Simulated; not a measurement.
# SiNH4 (doublet): one geometry, many settings at distance N1–H4 along a hydrogen transfer = 1.302 Å

What do other methods and options give for SiNH4 (doublet) at this geometry, and how long do they take?

The runs use an electronic-structure code, Gaussian basis; the settings change from run to run.

8 further runs of the same task are left out: 6 that didn't finish, 2 set aside as unsound or not needed.

### 1 The system

The geometry derives from fragments relaxed apart (PBE0/def2-TZVP) and kept rigid, so it is no stationary point. A hydrogen atom is moved between rigid fragments.

6 atoms, charge 0, spin multiplicity 2.

Atoms are counted from 1 here; the program's logs count them from 0.

Bond lengths: N1–H2 1.012 Å, N1–H3 1.012 Å, N1–H4 1.302 Å, Si5–H6 1.532 Å. Angles: H2–N1–H3 107.1°, H2–N1–H4 107.1°, H3–N1–H4 107.1°.

Coordinates:

```xyz
6
charge 0, multiplicity 2
N    -1.9965    0.0200   -0.0192
H    -2.2938    0.9878   -0.0192
H    -2.2938   -0.3823    0.8610
H    -0.6945    0.0200   -0.0192
Si    1.1305    0.0200   -0.0192
H     1.5269   -1.4595   -0.0192
```

### 2 CCSD(T) on UHF/def2-SVP

Contents of in.yaml:

```yaml
crystal:
  periodic: [false, false, false]
  atoms:
    - {symbol: N, position_ang: [-1.996529, 0.019973, -0.019236]}
    - {symbol: H, position_ang: [-2.293809, 0.987807, -0.019236]}
    - {symbol: H, position_ang: [-2.293808, -0.382326, 0.861023]}
    - {symbol: H, position_ang: [-0.694529, 0.019973, -0.019236]}
    - {symbol: Si, position_ang: [1.130471, 0.019973, -0.019236]}
    - {symbol: H, position_ang: [1.526905, -1.459540, -0.019236]}
basis:
  gaussian: {orbitals: def2-SVP}
magnetization: {spin_polarized: true, initial_magnetization: 1}
correlation: {method: ccsd_t, electrons: valence}
scf: {lower_state_search: off}
```

Started as:

```console
> dft run in.yaml --threads 1 --pin off --events-out ev --progress --plain --max-ram 2393MiB
```

Log:

```text
Functional definition: HF
  name "HF"
  cite "Fock, Z. Phys. 61, 126 (1930) doi:10.1007/BF01340294"
  parent pbe
  exchange = exact_x
  correlation = 0
these checks for a lower state are left out or cut short: stability, starts, cluster_reference, orbital_swaps, neighbouring_geometries, increment
522 factors; integrals over basis functions are off by at most 1.4e-3 eV
mean field evaluation 1: about -9396.0263 eV, gradient 2.4e1 eV
mean field evaluation 2: about -9396.0266 eV, gradient 2.4e1 eV
mean field evaluation 4: about -9399.1982 eV, gradient 2.4e0 eV
mean field evaluation 8: about -9399.3412 eV, gradient 1.7e-1 eV
mean field evaluation 16: about -9399.3335 eV, gradient 1.2e0 eV
mean field -9399.38855699 eV, -345.4211583350 hartree, gradient 2.7e-6 eV, S^2 1.055472; 0 other end points of the search recorded, 0 dependent functions left out
6 core orbitals not correlated: weight in the atoms' cores, before any rotation towards them, 1.000 or more for the frozen orbitals, at most 0.000 for the correlated occupied ones
reference -9399.38855699 eV, -345.4211583350 hartree; 7, 6 occupied and 39, 40 virtual orbitals, 522 factors
second order -6.93071684 eV of doubles, -0.00000000 eV of singles
cycle   1  -7.59723197 eV  change   -6.7e-1 eV  update   8.5e-2
cycle   2  -7.97077871 eV  change   -3.7e-1 eV  update   4.3e-2
cycle   3  -8.06809727 eV  change   -9.7e-2 eV  update   3.0e-2
cycle   4  -8.10054142 eV  change   -3.2e-2 eV  update   2.1e-2
cycle   5  -8.12088360 eV  change   -2.0e-2 eV  update   1.5e-2
cycle   6  -8.14445364 eV  change   -2.4e-2 eV  update   9.6e-3
cycle   7  -8.14995945 eV  change   -5.5e-3 eV  update   5.1e-3
cycle   8  -8.15349688 eV  change   -3.5e-3 eV  update   2.9e-3
cycle   9  -8.15576065 eV  change   -2.3e-3 eV  update   1.7e-3
cycle  10  -8.15545413 eV  change    3.1e-4 eV  update   1.1e-3
cycle  11  -8.15581500 eV  change   -3.6e-4 eV  update   9.2e-4
cycle  12  -8.15617947 eV  change   -3.6e-4 eV  update   8.7e-4
cycle  13  -8.15610984 eV  change    7.0e-5 eV  update   8.6e-4
cycle  14  -8.15620553 eV  change   -9.6e-5 eV  update   8.4e-4
cycle  15  -8.15598171 eV  change    2.2e-4 eV  update   8.2e-4
cycle  16  -8.15606985 eV  change   -8.8e-5 eV  update   7.6e-4
cycle  17  -8.15655398 eV  change   -4.8e-4 eV  update   6.4e-4
cycle  18  -8.15642255 eV  change    1.3e-4 eV  update   4.6e-4
cycle  19  -8.15612513 eV  change    3.0e-4 eV  update   3.2e-4
cycle  20  -8.15596000 eV  change    1.7e-4 eV  update   1.8e-4
cycle  21  -8.15598514 eV  change   -2.5e-5 eV  update   1.0e-4
cycle  22  -8.15614186 eV  change   -1.6e-4 eV  update   7.1e-5
cycle  23  -8.15622209 eV  change   -8.0e-5 eV  update   4.8e-5
cycle  24  -8.15629222 eV  change   -7.0e-5 eV  update   3.0e-5
cycle  25  -8.15629669 eV  change   -4.5e-6 eV  update   1.9e-5
cycle  26  -8.15629656 eV  change    1.3e-7 eV  update   1.2e-5
cycle  27  -8.15630332 eV  change   -6.8e-6 eV  update   7.5e-6
cycle  28  -8.15630880 eV  change   -5.5e-6 eV  update   4.4e-6
perturbative correction -0.22105951 eV, -0.0081237871 hartree
Total energy: -9407.76592530 eV, -345.7290209421 hartree
Checks for a lower state left out: stability, starts, cluster_reference, orbital_swaps, neighbouring_geometries, increment
```

Run time: 2.7 s. Hardware: 1 thread of Arm Neoverse V1, shared host.

From the report: ⟨S²⟩ of the determinant 1.055 (pure doublet: 0.75); correlation -8.3774 eV; T1 0.062; largest double amplitude 0.08.

### 3 CCSD on ROHF/cc-pVDZ

in.yaml: that of step 2 with these lines changed.

```diff
@@ -10,5 +10,4 @@
 basis:
-  gaussian: {orbitals: def2-SVP}
-magnetization: {spin_polarized: true, initial_magnetization: 1}
-correlation: {method: ccsd_t, electrons: valence}
-scf: {lower_state_search: off}
+  gaussian: {orbitals: cc-pVDZ, fitting: {mean_field: def2-universal-jkfit}}
+magnetization: {spin_polarized: false, initial_magnetization: 1}
+correlation: {method: ccsd, electrons: valence}
```

Same command.

Log:

```text
Functional definition: HF
  name "HF"
  cite "Fock, Z. Phys. 61, 126 (1930) doi:10.1007/BF01340294"
  parent pbe
  exchange = exact_x
  correlation = 0
277 factors; integrals over basis functions are off by at most 4.0e-1 eV
mean field evaluation 1: about -9399.9493 eV, gradient 3.1e1 eV
mean field evaluation 2: about -9401.0674 eV, gradient 2.6e1 eV
mean field evaluation 4: about -9402.9413 eV, gradient 6.3e-1 eV
mean field evaluation 8: about -9402.9492 eV, gradient 8.1e-2 eV
mean field evaluation 16: about -9402.9497 eV, gradient 8.3e-3 eV
mean field evaluation 32: about -9402.9494 eV, gradient 8.4e-3 eV
mean field evaluation 64: about -9402.9504 eV, gradient 1.2e-1 eV
mean field evaluation 96: about -9402.9467 eV, gradient 3.4e-1 eV
mean field evaluation 128: about -9402.9401 eV, gradient 1.0e0 eV
mean field evaluation 160: about -9402.9534 eV, gradient 9.2e-2 eV
mean field evaluation 192: about -9399.3602 eV, gradient 8.7e-2 eV
mean field evaluation 224: about -9403.0609 eV, gradient 1.4e-2 eV
mean field evaluation 256: about -9394.8915 eV, gradient 1.9e1 eV
mean field evaluation 288: about -9389.7751 eV, gradient 1.2e-1 eV
mean field -9403.06099643 eV, -345.5561179950 hartree, gradient 1.9e-6 eV, S^2 0.750000; 7 other end points of the search recorded, 0 dependent functions left out
mean field evaluation 320: about -9403.1858 eV, gradient 4.9e-1 eV
mean field evaluation 352: about -9403.2704 eV, gradient 2.4e-2 eV
mean field evaluation 384: about -9403.1792 eV, gradient 4.5e-1 eV
6 core orbitals not correlated: weight in the atoms' cores, before any rotation towards them, 1.000 or more for the frozen orbitals, at most 0.000 for the correlated occupied ones
reference -9403.06099643 eV, -345.5561179950 hartree; 7, 6 occupied and 39, 40 virtual orbitals, 277 factors
second order -7.37618685 eV of doubles, -0.06625278 eV of singles
cycle   1  -8.11169213 eV  change   -6.7e-1 eV  update   8.0e-2
cycle   2  -8.43675523 eV  change   -3.3e-1 eV  update   3.1e-2
cycle   3  -8.50159947 eV  change   -6.5e-2 eV  update   1.6e-2
cycle   4  -8.50584729 eV  change   -4.2e-3 eV  update   7.1e-3
cycle   5  -8.50697775 eV  change   -1.1e-3 eV  update   4.4e-3
cycle   6  -8.50727758 eV  change   -3.0e-4 eV  update   2.7e-3
cycle   7  -8.50680244 eV  change    4.8e-4 eV  update   1.8e-3
cycle   8  -8.50719416 eV  change   -3.9e-4 eV  update   1.4e-3
cycle   9  -8.50743766 eV  change   -2.4e-4 eV  update   1.3e-3
cycle  10  -8.50733043 eV  change    1.1e-4 eV  update   1.2e-3
cycle  11  -8.50767612 eV  change   -3.5e-4 eV  update   1.2e-3
cycle  12  -8.50761548 eV  change    6.1e-5 eV  update   1.1e-3
cycle  13  -8.50808495 eV  change   -4.7e-4 eV  update   9.9e-4
cycle  14  -8.50867206 eV  change   -5.9e-4 eV  update   8.9e-4
cycle  15  -8.50892639 eV  change   -2.5e-4 eV  update   6.7e-4
cycle  16  -8.50906619 eV  change   -1.4e-4 eV  update   3.9e-4
cycle  17  -8.50898769 eV  change    7.8e-5 eV  update   2.2e-4
cycle  18  -8.50890327 eV  change    8.4e-5 eV  update   1.3e-4
cycle  19  -8.50890999 eV  change   -6.7e-6 eV  update   6.9e-5
cycle  20  -8.50890812 eV  change    1.9e-6 eV  update   3.8e-5
cycle  21  -8.50891397 eV  change   -5.9e-6 eV  update   1.7e-5
cycle  22  -8.50892422 eV  change   -1.0e-5 eV  update   8.7e-6
cycle  23  -8.50892665 eV  change   -2.4e-6 eV  update   4.3e-6
Total energy: -9411.56992307 eV, -345.8688152817 hartree
```

Wall time 6.5 s (1 thread of Arm Neoverse V1, shared host).

From the report: correlation -8.5089 eV; T1 0.032; largest double amplitude 0.10.

### 4 CCSDT(Q)/B/6-31G

in.yaml: that of step 3 with these lines changed.

```diff
@@ -10,4 +10,5 @@
 basis:
-  gaussian: {orbitals: cc-pVDZ, fitting: {mean_field: def2-universal-jkfit}}
-magnetization: {spin_polarized: false, initial_magnetization: 1}
-correlation: {method: ccsd, electrons: valence}
+  gaussian: {orbitals: 6-31G, point_charges: [{charge: 1.00, position_ang: [6.340, -0.219, -0.322]}]}
+magnetization: {spin_polarized: true, initial_magnetization: 1}
+hamiltonian: {xc: {name: PBE}}
+correlation: {method: ccsdt_q_b, electrons: outside_noble_gas}
```

Same command.

Log:

```text
Functional definition: PBE
  name "PBE"
  cite "Perdew, Burke & Ernzerhof, Phys. Rev. Lett. 77, 3865 (1996) doi:10.1103/PhysRevLett.77.3865"
  parent pbe
  parameter kappa = 0.804
  parameter beta = 0.06672455060314922
  exchange = pbe_x(kappa = kappa, mu = beta*pi^2/3)
  correlation = pbe_c(beta = beta)
672 factors; integrals over basis functions are off by at most 8.0e-8 eV
mean field evaluation 1: about -9413.4471 eV, gradient 4.2e1 eV
mean field evaluation 2: about -9413.4347 eV, gradient 4.2e1 eV
mean field evaluation 4: about -9416.7871 eV, gradient 2.2e1 eV
mean field evaluation 8: about -9420.7224 eV, gradient 9.1e0 eV
mean field evaluation 16: about -9421.3711 eV, gradient 3.0e-2 eV
mean field evaluation 32: about -9416.8287 eV, gradient 2.0e1 eV
mean field evaluation 64: about -9421.2708 eV, gradient 1.1e0 eV
mean field evaluation 96: about -9421.3504 eV, gradient 6.5e-1 eV
mean field -9421.37114287 eV, -346.2290034658 hartree, gradient 6.1e-6 eV, S^2 0.752311; 8 other end points of the search recorded, 0 dependent functions left out
6 core orbitals not correlated: weight in the atoms' cores, before any rotation towards them, 1.000 or more for the frozen orbitals, at most 0.000 for the correlated occupied ones
reference -9400.28660977 eV, -345.4541611658 hartree; 7, 6 occupied and 17, 18 virtual orbitals, 672 factors
second order -5.15810365 eV of doubles, -0.54134214 eV of singles
cycle   1  -5.35159527 eV  change    3.3e-1 eV  update   1.7e-1
cycle   2  -5.79389106 eV  change   -4.4e-1 eV  update   1.7e-1
cycle   3  -6.07580232 eV  change   -2.8e-1 eV  update   3.1e-2
cycle   4  -6.13750023 eV  change   -6.2e-2 eV  update   1.9e-2
cycle   5  -6.13630365 eV  change    1.2e-3 eV  update   8.8e-3
cycle   6  -6.13697190 eV  change   -6.7e-4 eV  update   6.7e-3
cycle   7  -6.13862926 eV  change   -1.7e-3 eV  update   5.1e-3
cycle   8  -6.13992788 eV  change   -1.3e-3 eV  update   4.7e-3
cycle   9  -6.14007307 eV  change   -1.5e-4 eV  update   4.7e-3
cycle  10  -6.14021742 eV  change   -1.4e-4 eV  update   4.6e-3
cycle  11  -6.13963599 eV  change    5.8e-4 eV  update   4.6e-3
cycle  12  -6.13953048 eV  change    1.1e-4 eV  update   4.6e-3
cycle  13  -6.14147296 eV  change   -1.9e-3 eV  update   4.6e-3
cycle  14  -6.14258959 eV  change   -1.1e-3 eV  update   4.6e-3
cycle  15  -6.14270046 eV  change   -1.1e-4 eV  update   4.6e-3
cycle  16  -6.14094683 eV  change    1.8e-3 eV  update   4.5e-3
cycle  17  -6.13934488 eV  change    1.6e-3 eV  update   4.4e-3
cycle  18  -6.13885614 eV  change    4.9e-4 eV  update   4.5e-3
cycle  19  -6.13609570 eV  change    2.8e-3 eV  update   4.2e-3
cycle  20  -6.13691903 eV  change   -8.2e-4 eV  update   4.0e-3
cycle  21  -6.13802976 eV  change   -1.1e-3 eV  update   6.0e-3
cycle  22  -6.13590669 eV  change    2.1e-3 eV  update   6.6e-3
cycle  23  -6.12827881 eV  change    7.6e-3 eV  update   6.1e-3
cycle  24  -6.13181222 eV  change   -3.5e-3 eV  update   3.4e-3
cycle  25  -6.12737148 eV  change    4.4e-3 eV  update   6.2e-3
cycle  26  -6.12941586 eV  change   -2.0e-3 eV  update   3.3e-3
cycle  27  -6.12729494 eV  change    2.1e-3 eV  update   5.0e-3
cycle  28  -6.12526655 eV  change    2.0e-3 eV  update   3.8e-3
cycle  29  -6.12174605 eV  change    3.5e-3 eV  update   2.6e-3
cycle  30  -6.12153246 eV  change    2.1e-4 eV  update   1.1e-3
cycle  31  -6.12072985 eV  change    8.0e-4 eV  update   9.4e-4
cycle  32  -6.12044397 eV  change    2.9e-4 eV  update   6.9e-4
cycle  33  -6.12022188 eV  change    2.2e-4 eV  update   6.0e-4
cycle  34  -6.11981109 eV  change    4.1e-4 eV  update   5.4e-4
cycle  35  -6.11997288 eV  change   -1.6e-4 eV  update   4.3e-4
cycle  36  -6.11955424 eV  change    4.2e-4 eV  update   3.6e-4
cycle  37  -6.11940192 eV  change    1.5e-4 eV  update   2.5e-4
cycle  38  -6.11906695 eV  change    3.3e-4 eV  update   2.0e-4
cycle  39  -6.11899012 eV  change    7.7e-5 eV  update   1.3e-4
cycle  40  -6.11908111 eV  change   -9.1e-5 eV  update   9.1e-5
cycle  41  -6.11913106 eV  change   -5.0e-5 eV  update   6.8e-5
cycle  42  -6.11914831 eV  change   -1.7e-5 eV  update   3.9e-5
cycle  43  -6.11913295 eV  change    1.5e-5 eV  update   2.8e-5
cycle  44  -6.11911185 eV  change    2.1e-5 eV  update   1.9e-5
cycle  45  -6.11911069 eV  change    1.2e-6 eV  update   1.3e-5
cycle  46  -6.11910155 eV  change    9.1e-6 eV  update   1.2e-5
cycle  47  -6.11911409 eV  change   -1.3e-5 eV  update   9.1e-6
cycle  48  -6.11910663 eV  change    7.5e-6 eV  update   7.2e-6
cycle  49  -6.11910695 eV  change   -3.2e-7 eV  update   4.5e-6
cycle  50  -6.11909837 eV  change    8.6e-6 eV  update   2.8e-6
cycle  51  -6.11909600 eV  change    2.4e-6 eV  update   1.2e-6
cycle  52  -6.11909571 eV  change    3.0e-7 eV  update   8.4e-7
perturbative correction -0.02003090 eV, -0.0007361221 hartree
WARN: the results are in doubt because among natural orbitals full CI differs from the method by -0.128 eV
Total energy: -9406.42573638 eV, -345.6797699076 hartree
In doubt: among natural orbitals full CI differs from the method by -0.128 eV
```

It took 21 s on 1 thread of Arm Neoverse V1, shared host.

From the report: ⟨S²⟩ of the determinant 0.752 (pure doublet: 0.75); correlation -6.1391 eV; T1 0.147; largest double amplitude 0.07. The orbitals are Kohn-Sham ones, so correlation energy and T1 don't compare with those on Hartree-Fock orbitals. The program marks this result as in doubt; its last lines say why.

### 5 CCSDT on ROHF/6-31G*

in.yaml: that of step 4 with these lines changed.

```diff
@@ -10,5 +10,5 @@
 basis:
-  gaussian: {orbitals: 6-31G, point_charges: [{charge: 1.00, position_ang: [6.340, -0.219, -0.322]}]}
-magnetization: {spin_polarized: true, initial_magnetization: 1}
-hamiltonian: {xc: {name: PBE}}
-correlation: {method: ccsdt_q_b, electrons: outside_noble_gas}
+  gaussian: {orbitals: "6-31G*"}
+magnetization: {spin_polarized: false, initial_magnetization: 1}
+correlation: {method: ccsdt, electrons: outside_noble_gas}
+scf: {omitted_lower_state_checks: [cluster_reference]}
```

Launched as before.

Log:

```text
Functional definition: HF
  name "HF"
  cite "Fock, Z. Phys. 61, 126 (1930) doi:10.1007/BF01340294"
  parent pbe
  exchange = exact_x
  correlation = 0
these checks for a lower state are left out or cut short: cluster_reference
751 factors; integrals over basis functions are off by at most 1.4e-7 eV
mean field evaluation 1: about -9399.4345 eV, gradient 3.0e1 eV
mean field evaluation 2: about -9399.4533 eV, gradient 3.0e1 eV
mean field evaluation 4: about -9402.0541 eV, gradient 2.3e0 eV
mean field evaluation 8: about -9402.1034 eV, gradient 2.0e-1 eV
mean field evaluation 16: about -9402.1045 eV, gradient 2.6e-6 eV
mean field evaluation 32: about -9402.2211 eV, gradient 1.4e-6 eV
mean field evaluation 64: about -9402.1003 eV, gradient 4.0e-1 eV
mean field -9402.22109049 eV, -345.5252520210 hartree, gradient 1.5e-6 eV, S^2 0.750000; 10 other end points of the search recorded, 0 dependent functions left out
6 core orbitals not correlated: weight in the atoms' cores, before any rotation towards them, 1.000 or more for the frozen orbitals, at most 0.000 for the correlated occupied ones
reference -9402.22109049 eV, -345.5252520210 hartree; 7, 6 occupied and 29, 30 virtual orbitals, 751 factors
second order -6.55537297 eV of doubles, -0.05825613 eV of singles
cycle   1  -7.20013625 eV  change   -5.9e-1 eV  update   8.7e-2
cycle   2  -7.62275614 eV  change   -4.2e-1 eV  update   4.2e-2
cycle   3  -7.80614680 eV  change   -1.8e-1 eV  update   2.4e-2
cycle   4  -7.81001537 eV  change   -3.9e-3 eV  update   1.1e-2
cycle   5  -7.81237186 eV  change   -2.4e-3 eV  update   8.3e-3
cycle   6  -7.81707029 eV  change   -4.7e-3 eV  update   4.8e-3
cycle   7  -7.81962577 eV  change   -2.6e-3 eV  update   3.3e-3
cycle   8  -7.81925603 eV  change    3.7e-4 eV  update   2.0e-3
cycle   9  -7.81977450 eV  change   -5.2e-4 eV  update   1.6e-3
cycle  10  -7.82046207 eV  change   -6.9e-4 eV  update   1.4e-3
cycle  11  -7.82010396 eV  change    3.6e-4 eV  update   1.3e-3
cycle  12  -7.82008814 eV  change    1.6e-5 eV  update   1.2e-3
cycle  13  -7.82018096 eV  change   -9.3e-5 eV  update   1.1e-3
cycle  14  -7.82018099 eV  change   -3.4e-8 eV  update   1.1e-3
cycle  15  -7.82071917 eV  change   -5.4e-4 eV  update   9.6e-4
cycle  16  -7.82119620 eV  change   -4.8e-4 eV  update   8.6e-4
cycle  17  -7.82140621 eV  change   -2.1e-4 eV  update   7.8e-4
cycle  18  -7.82133628 eV  change    7.0e-5 eV  update   6.7e-4
cycle  19  -7.82131542 eV  change    2.1e-5 eV  update   5.5e-4
cycle  20  -7.82131744 eV  change   -2.0e-6 eV  update   4.4e-4
cycle  21  -7.82152410 eV  change   -2.1e-4 eV  update   3.4e-4
cycle  22  -7.82170516 eV  change   -1.8e-4 eV  update   2.5e-4
cycle  23  -7.82175642 eV  change   -5.1e-5 eV  update   1.7e-4
cycle  24  -7.82176211 eV  change   -5.7e-6 eV  update   1.3e-4
cycle  25  -7.82174388 eV  change    1.8e-5 eV  update   9.7e-5
cycle  26  -7.82174196 eV  change    1.9e-6 eV  update   8.2e-5
cycle  27  -7.82174695 eV  change   -5.0e-6 eV  update   7.2e-5
cycle  28  -7.82176186 eV  change   -1.5e-5 eV  update   6.2e-5
cycle  29  -7.82177179 eV  change   -9.9e-6 eV  update   5.4e-5
cycle  30  -7.82178082 eV  change   -9.0e-6 eV  update   4.9e-5
cycle  31  -7.82178209 eV  change   -1.3e-6 eV  update   4.5e-5
cycle  32  -7.82178630 eV  change   -4.2e-6 eV  update   4.2e-5
cycle  33  -7.82178911 eV  change   -2.8e-6 eV  update   4.0e-5
cycle  34  -7.82179245 eV  change   -3.3e-6 eV  update   3.9e-5
cycle  35  -7.82179897 eV  change   -6.5e-6 eV  update   3.7e-5
cycle  36  -7.82180136 eV  change   -2.4e-6 eV  update   3.4e-5
cycle  37  -7.82180753 eV  change   -6.2e-6 eV  update   2.9e-5
cycle  38  -7.82181279 eV  change   -5.3e-6 eV  update   2.3e-5
cycle  39  -7.82181678 eV  change   -4.0e-6 eV  update   1.8e-5
cycle  40  -7.82181904 eV  change   -2.3e-6 eV  update   1.4e-5
cycle  41  -7.82182177 eV  change   -2.7e-6 eV  update   1.2e-5
cycle  42  -7.82182318 eV  change   -1.4e-6 eV  update   9.1e-6
cycle  43  -7.82182445 eV  change   -1.3e-6 eV  update   6.4e-6
cycle  44  -7.82182629 eV  change   -1.8e-6 eV  update   4.9e-6
cycle  45  -7.82182773 eV  change   -1.4e-6 eV  update   3.8e-6
cycle  46  -7.82182918 eV  change   -1.4e-6 eV  update   3.1e-6
cycle  47  -7.82182947 eV  change   -2.8e-7 eV  update   2.4e-6
cycle  48  -7.82182934 eV  change    1.2e-7 eV  update   2.0e-6
cycle  49  -7.82182908 eV  change    2.6e-7 eV  update   1.8e-6
cycle  50  -7.82182889 eV  change    1.9e-7 eV  update   1.7e-6
cycle  51  -7.82182889 eV  change    1.5e-9 eV  update   1.6e-6
cycle  52  -7.82182887 eV  change    1.5e-8 eV  update   1.6e-6
cycle  53  -7.82182892 eV  change   -5.1e-8 eV  update   1.5e-6
cycle  54  -7.82182877 eV  change    1.5e-7 eV  update   1.4e-6
cycle  55  -7.82182856 eV  change    2.1e-7 eV  update   1.4e-6
cycle  56  -7.82182876 eV  change   -2.0e-7 eV  update   1.2e-6
cycle  57  -7.82182932 eV  change   -5.6e-7 eV  update   1.0e-6
cycle  58  -7.82183014 eV  change   -8.2e-7 eV  update   7.6e-7
Total energy: -9410.04292062 eV, -345.8126989767 hartree
Checks for a lower state left out: cluster_reference
```

It took 81 s on 1 thread of Arm Neoverse V1, shared host; peak memory 0.32 GiB.

From the report: correlation -7.8218 eV; T1 0.030; largest double amplitude 0.12.

### 6 All runs side by side

Where basis and cores are those of an earlier UCCSDT(Q)/cc-pVDZ run (-9411.8722 eV), and the state is the same kind, the miss against it is given. † marks a result that the program doubts.

| level | correlated | functions | energy (eV) | from UCCSDT(Q) (meV) | time |
| --- | --- | --- | --- | --- | --- |
| CCSD(T) on UHF/def2-SVP | valence | 52 | -9407.7659 |  | 2.7 s |
| CCSD on ROHF/cc-pVDZ | valence | 52 | -9411.5699 | 302.2 | 6.5 s |
| CCSDT(Q)/B/6-31G (beside a point charge, on PBE orbitals) † | outside noble gas | 30 | -9406.4257 |  | 21 s |
| CCSDT on ROHF/6-31G* | outside noble gas | 42 | -9410.0429 |  | 81 s |

### 7 Outcome

```
quantity                           value
    runs                               4
quickest  CCSD(T) on UHF/def2-SVP, 2.7 s
 slowest      CCSDT on ROHF/6-31G*, 81 s
```

In words: Total energies in different bases, with other cores or another treatment of relativity can't be set against each other. CCSDT on ROHF/6-31G* took 30 times as long as CCSD(T) on UHF/def2-SVP; the jobs differ in more than the method.
